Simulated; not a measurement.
# Property card for CuI

CuI:
```
CuI
1.0
    0.00000     3.03948     3.03948
    3.03948     0.00000     3.03948
    3.03948     3.03948     0.00000
Cu I
1 1
Direct
  0.75000   0.75000   0.75000
  0.00000   0.00000   0.00000
```

Space group F-43m (No. 216), zinc blende; conventional cell a = b = c = 6.079 Å, α = β = γ = 90.00°.

Method: the unnamed program at the PBE level (PAW). The cell and atoms are relaxed at this level. Other levels are named where they apply.

Cell and energy:

| Item | Value |
|---|---|
| Volume per atom | 28.08 Å³ |
| Density | 5.63 g/cm³ |
| Formation energy from the elements (no fitted shifts) | -0.14 eV/atom |

Electronic structure:

| Property | Value |
|---|---|
| Band gap | 1.10 eV (direct) |
| Valence-band maximum | at Γ |
| Conduction-band minimum | at Γ |
| Electron effective mass | 0.15 mₑ (isotropic) |
| Hole effective mass, band 1 of 3 at the edge | 0.75 along [100], 3.3 along [110], 1.5 along [111] (mₑ) |
| Hole effective mass, band 2 of 3 at the edge | 0.75 along [100], 0.75 along [110], 1.5 along [111] (mₑ) |
| Hole effective mass, band 3 of 3 at the edge | 0.22 along [100], 0.18 along [110], 0.17 along [111] (mₑ) |
| HSE06 gap on the PBE cell | 2.61 eV |
| Gap with spin–orbit coupling | 0.95 eV |

Mechanics:

| Item | Value |
|---|---|
| Bulk modulus (Birch–Murnaghan fit) | 39.0 GPa |
| Pressure derivative B′ | 5.2 |
| Elastic constants (relaxed ions, GPa) | C11 = 50.8, C12 = 33.1, C44 = 21.7 |
| Mechanical stability | stable (all eigenvalues of C positive) |
| Hill bulk and shear moduli | 39.0 and 15.2 GPa |
| Young's modulus | 40.3 GPa |
| Poisson's ratio | 0.33 |
| Debye temperature from the elastic constants | 180 K |
| Piezoelectric stress constants (proper, relaxed ions, C/m²) | e14 = e25 = e36 = 0.03 |

Dielectric response:

| Quantity | Value |
|---|---|
| Electronic dielectric constant ε∞ (DFPT) | 6.37 |
| Static dielectric constant ε0 (ions relaxed, cell fixed) | 8.08 |
| Born charges (a third of the trace) | Cu +1.11, I -1.11 e |

Phonons:

| Property | Result |
|---|---|
| Highest zone-centre frequency (without LO–TO term) | 3.67 THz |
| Zone-centre stability | no imaginary mode at Γ |
| Dynamical stability on the path | stable (no imaginary branch) |
| Zero-point energy | 17.9 meV/atom |
| Vibrational entropy at 300 K | 47.2 J/(K·mol of atoms) |

Charges:

| Item | Result |
|---|---|
| Bader charges | Cu +0.31, I -0.31 e |

Measured values beside these (the calculation is for a static lattice, so differences also hold thermal and zero-point effects unless the basis says static lattice):

| quantity | measured | PBE | basis and source |
|---|---|---|---|
| gap (eV) | 3.12 | 1.10 (0.95 with spin–orbit coupling); HSE06 2.61 | temperature not stated; as given in arXiv:2211.14644 |
| a (Å) | 6.053 | 6.079 | temperature not stated; as given in arXiv:2305.18931 |
| B₀ (GPa) | 36.6 | 39.0 | temperature not stated; as given in Abhijith M. Gopakumar, M. K. Gupta, R. Mittal et al., Physical Chemistry Chemical Physics (2017), arXiv:1612.07068 |
| ε∞ | 4.84 | 6.37 | temperature not stated; square of the low-frequency refractive index; as given in Yuwei Li, Jifeng Sun, David J. Singh, Physical Review Materials (2018), arXiv:1803.04771 |
| ΔH_f (eV/atom) | -0.35 | -0.14 | room temperature; 298 K; as given in Amanda Wang, Ryan Kingsbury, Matthew McDermott et al., Scientific Reports (2021), doi:10.1038/s41598-021-94550-5 |

The cell was relaxed with PBE under the symmetry of its start. The run is not spin-polarised. Signs of piezoelectric constants follow the polarity of the cell as given. The references are the lowest solids computed at this level, not always the standard phases. Scalar-relativistic: spin–orbit coupling is off unless named, which matters more the heavier the elements.

Potentials: the later of the program's two PAW sets.
